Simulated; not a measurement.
# H₃O (doublet): one geometry, many settings at distance O1–H3 along a hydrogen transfer = 1.371 Å

Aim: run H₃O (doublet) at one geometry under a spread of methods and options, and see what each costs and gives.

Method: the settings change from run to run; program: unnamed code, Gaussian basis.

4 further runs of the same task are left out: 4 that didn't finish.

### Step 1. The geometry

The geometry derives from fragments relaxed apart (PBE0/def2-TZVP) and kept rigid, so it is no stationary point. A hydrogen atom is moved between rigid fragments.

4 atoms, charge 0, spin multiplicity 2.

Atoms are counted from 1 here; the program's logs count them from 0.

Bond lengths: O1–H2 0.960 Å, H3–H4 0.813 Å.

### Step 2. MP2 on UHF/6-31G

in.yaml reads:

```yaml
crystal:
  periodic: [false, false, false]
  atoms:
    - {symbol: O, position_ang: [-0.175151, -0.049094, 0.000000]}
    - {symbol: H, position_ang: [-0.424461, 0.877481, 0.000000]}
    - {symbol: H, position_ang: [1.195849, -0.049094, 0.000000]}
    - {symbol: H, position_ang: [2.008849, -0.049094, 0.000000]}
basis:
  gaussian: {orbitals: 6-31G}
magnetization: {spin_polarized: true, initial_magnetization: 1}
correlation: {method: mp2, electrons: outside_noble_gas}
output: {forces: true}
```

The run is started by

```sh
dft run in.yaml --threads 1 --pin off --events-out ev --progress --plain --max-ram 2393MiB
```

Standard output:

```text
Functional definition: HF
  name "HF"
  cite "Fock, Z. Phys. 61, 126 (1930) doi:10.1007/BF01340294"
  parent pbe
  exchange = exact_x
  correlation = 0
171 factors; integrals over basis functions are off by at most 1.1e-3 eV
mean field evaluation 1: about -2078.3191 eV, gradient 1.8e1 eV
mean field evaluation 2: about -2078.3205 eV, gradient 1.8e1 eV
mean field evaluation 4: about -2080.3460 eV, gradient 2.8e0 eV
mean field evaluation 8: about -2080.5291 eV, gradient 2.4e-1 eV
mean field evaluation 16: about -2079.9747 eV, gradient 9.6e-1 eV
mean field evaluation 32: about -2080.5317 eV, gradient 9.0e-2 eV
mean field -2080.53177113 eV, -76.4581323539 hartree, gradient 1.1e-6 eV, S^2 0.774654; 6 other end points of the search recorded, 0 dependent functions left out
1 core orbitals not correlated: weight in the atoms' cores, before any rotation towards them, 1.000 or more for the frozen orbitals, at most 0.000 for the correlated occupied ones
reference -2080.53177113 eV, -76.4581323539 hartree; 5, 4 occupied and 9, 10 virtual orbitals, 171 factors
second order -3.09988184 eV of doubles, -0.00000000 eV of singles
the calculation of the forces begins
Total energy: -2083.63165297 eV, -76.5720509104 hartree
Atom 0 at    -0.175151    -0.049094     0.000000 Å, force    -0.777967    -1.564853     0.000000 eV/Å
Atom 1 at    -0.424461     0.877481     0.000000 Å, force    -0.277779     1.572441     0.000000 eV/Å
Atom 2 at     1.195849    -0.049094     0.000000 Å, force     1.479686    -0.185996    -0.000000 eV/Å
Atom 3 at     2.008849    -0.049094     0.000000 Å, force    -0.423940     0.178408    -0.000000 eV/Å
Dipole moment:    -0.013895     0.408779    -0.000000 e Å
```

Run time: 0.15 s. Hardware: 1 thread of Arm Neoverse V1, shared host.

From the report: ⟨S²⟩ of the determinant 0.775 (pure doublet: 0.75).

### Step 3. CCSD on UHF/6-31G

Edit in.yaml of step 2 so:

```diff
@@ -10,3 +10,3 @@
 magnetization: {spin_polarized: true, initial_magnetization: 1}
-correlation: {method: mp2, electrons: outside_noble_gas}
-output: {forces: true}
+correlation: {method: ccsd, electrons: outside_noble_gas}
+scf: {lower_state_search: off}
```

The command is unchanged.

Standard output, cut to the lines that bear on the results:

```text
Functional definition: HF
  name "HF"
  cite "Fock, Z. Phys. 61, 126 (1930) doi:10.1007/BF01340294"
  parent pbe
[...]
171 factors; integrals over basis functions are off by at most 1.1e-3 eV
[...]
mean field -2080.53177113 eV, -76.4581323539 hartree, gradient 1.1e-6 eV, S^2 0.774654; 0 other end points of the search recorded, 0 dependent functions left out
1 core orbitals not correlated: weight in the atoms' cores, before any rotation towards them, 1.000 or more for the frozen orbitals, at most 0.000 for the correlated occupied ones
reference -2080.53177113 eV, -76.4581323539 hartree; 5, 4 occupied and 9, 10 virtual orbitals, 171 factors
second order -3.09988184 eV of doubles, -0.00000000 eV of singles
cycle   1  -3.35180559 eV  change   -2.5e-1 eV  update   5.3e-2
[...]
cycle  11  -3.58964665 eV  change   -3.6e-6 eV  update   8.9e-6
Total energy: -2084.12141778 eV, -76.5900494352 hartree
Checks for a lower state left out: stability, starts, cluster_reference, orbital_swaps, neighbouring_geometries, increment
```

Run time: 0.21 s. Hardware: 1 thread of Arm Neoverse V1, shared host.

From the report: ⟨S²⟩ of the determinant 0.775 (pure doublet: 0.75); correlation -3.5896 eV; T1 0.022; largest double amplitude 0.06.

### Step 4. CCSDT on ROHF/6-31G

Edit in.yaml of step 3 so:

```diff
@@ -9,4 +9,4 @@
   gaussian: {orbitals: 6-31G}
-magnetization: {spin_polarized: true, initial_magnetization: 1}
-correlation: {method: ccsd, electrons: outside_noble_gas}
-scf: {lower_state_search: off}
+magnetization: {spin_polarized: false, initial_magnetization: 1}
+correlation: {method: ccsdt, electrons: outside_noble_gas}
+output: {forces: true}
```

Same command.

Standard output, cut to the lines that bear on the results:

```text
Functional definition: HF
  name "HF"
  cite "Fock, Z. Phys. 61, 126 (1930) doi:10.1007/BF01340294"
  parent pbe
[...]
269 factors; integrals over basis functions are off by at most 2.2e-8 eV
[...]
mean field -2080.37371982 eV, -76.4523240754 hartree, gradient 2.3e-6 eV, S^2 0.750000; 6 other end points of the search recorded, 0 dependent functions left out
[...]
determinant -2080.37371982 eV, -76.4523240754 hartree, with singles and doubles -2084.11782626 eV, -76.5899174494 hartree
determinant -2079.94089205 eV, -76.4364179484 hartree, with singles and doubles -2083.30179391 eV, -76.5599288134 hartree
1 core orbitals not correlated: weight in the atoms' cores, before any rotation towards them, 1.000 or more for the frozen orbitals, at most 0.000 for the correlated occupied ones
reference -2080.37371982 eV, -76.4523240754 hartree; 5, 4 occupied and 9, 10 virtual orbitals, 269 factors
second order -3.13793213 eV of doubles, -0.06642954 eV of singles
cycle   1  -3.47078803 eV  change   -2.6e-1 eV  update   6.2e-2
[...]
cycle  17  -3.78481568 eV  change   -4.7e-8 eV  update   1.1e-7
[...]
Total energy: -2084.15853550 eV, -76.5914134861 hartree
Atom 0 at    -0.175151    -0.049094     0.000000 Å, force    -0.759812    -1.753519     0.000000 eV/Å
Atom 1 at    -0.424461     0.877481     0.000000 Å, force    -0.315993     1.747138    -0.000000 eV/Å
Atom 2 at     1.195849    -0.049094     0.000000 Å, force     1.117206    -0.158487     0.000000 eV/Å
Atom 3 at     2.008849    -0.049094     0.000000 Å, force    -0.041402     0.164868    -0.000000 eV/Å
Dipole moment:    -0.008267     0.402553     0.000000 e Å
```

It took 2 s on 1 thread of Arm Neoverse V1, shared host.

From the report: correlation -3.7848 eV; T1 0.036; largest double amplitude 0.07.

### Step 5. BCCD/aug-cc-pVDZ

Edit in.yaml of step 4 so:

```diff
@@ -8,5 +8,5 @@
 basis:
-  gaussian: {orbitals: 6-31G}
-magnetization: {spin_polarized: false, initial_magnetization: 1}
-correlation: {method: ccsdt, electrons: outside_noble_gas}
-output: {forces: true}
+  gaussian: {orbitals: aug-cc-pVDZ}
+magnetization: {spin_polarized: true, initial_magnetization: 1}
+hamiltonian: {xc: {name: B3LYP}, pseudopotentials: {relativity: scalar}}
+correlation: {method: bccd, electrons: outside_noble_gas}
```

Same command.

Standard output, cut to the lines that bear on the results:

```text
Functional definition: B3LYP
  name "B3LYP"
  cite "Stephens, Devlin, Chabalowski & Frisch, J. Phys. Chem. 98, 11623 (1994) doi:10.1021/j100096a001"
  cite "Becke, Phys. Rev. A 38, 3098 (1988) doi:10.1103/PhysRevA.38.3098"
  cite "Lee, Yang & Parr, Phys. Rev. B 37, 785 (1988) doi:10.1103/PhysRevB.37.785"
  cite "Vosko, Wilk & Nusair, Can. J. Phys. 58, 1200 (1980) doi:10.1139/p80-159"
[...]
468 factors; integrals over basis functions are off by at most 1.1e-3 eV
[...]
mean field -2094.48261050 eV, -76.9708162446 hartree, gradient 7.8e-6 eV, S^2 0.758182; 3 other end points of the search recorded, 0 dependent functions left out
1 core orbitals not correlated: weight in the atoms' cores, before any rotation towards them, 1.000 or more for the frozen orbitals, at most 0.000 for the correlated occupied ones
reference -2082.61852223 eV, -76.5348190423 hartree; 5, 4 occupied and 44, 45 virtual orbitals, 468 factors
second order -6.19345589 eV of doubles, -0.25016316 eV of singles
cycle   1  -6.45089841 eV  change   -4.5e-3 eV  update   6.1e-2
[...]
cycle  12  -6.68030150 eV  change    4.1e-6 eV  update   5.3e-6
Total energy: -2089.29882372 eV, -76.7803155941 hartree
Relativity: scalar
```

Run time: 2.4 s. Hardware: 1 thread of Arm Neoverse V1, shared host.

From the report: ⟨S²⟩ of the determinant 0.758 (pure doublet: 0.75); correlation -6.6803 eV; largest double amplitude 0.04.

### Step 6. The runs in one table

Where basis and cores are those of an earlier FCI/6-31G run (-2084.1669 eV), and the state is the same kind, the miss against it is given.

| level | correlated | functions | energy (eV) | from FCI (meV) | time |
| --- | --- | --- | --- | --- | --- |
| MP2 on UHF/6-31G | outside noble gas | 15 | -2083.6317 | 535.2 | 0.15 s |
| CCSD on UHF/6-31G | outside noble gas | 15 | -2084.1214 | 45.4 | 0.21 s |
| CCSDT on ROHF/6-31G | outside noble gas | 15 | -2084.1585 | 8.3 | 2 s |
| BCCD/aug-cc-pVDZ (on B3LYP orbitals, relativity set) | outside noble gas | 50 | -2089.2988 |  | 2.4 s |

### Step 7. Outcome

| quantity | value |
| --- | --- |
| runs | 4 |
| quickest | MP2 on UHF/6-31G, 0.15 s |
| slowest | BCCD/aug-cc-pVDZ (on B3LYP orbitals, relativity set), 2.4 s |

Total energies in different bases, with other cores or another treatment of relativity can't be set against each other. BCCD/aug-cc-pVDZ (on B3LYP orbitals, relativity set) took 16 times as long as MP2 on UHF/6-31G; the jobs differ in more than the method. Among the correlated runs with a miss given, it spans +8 to +535 meV.
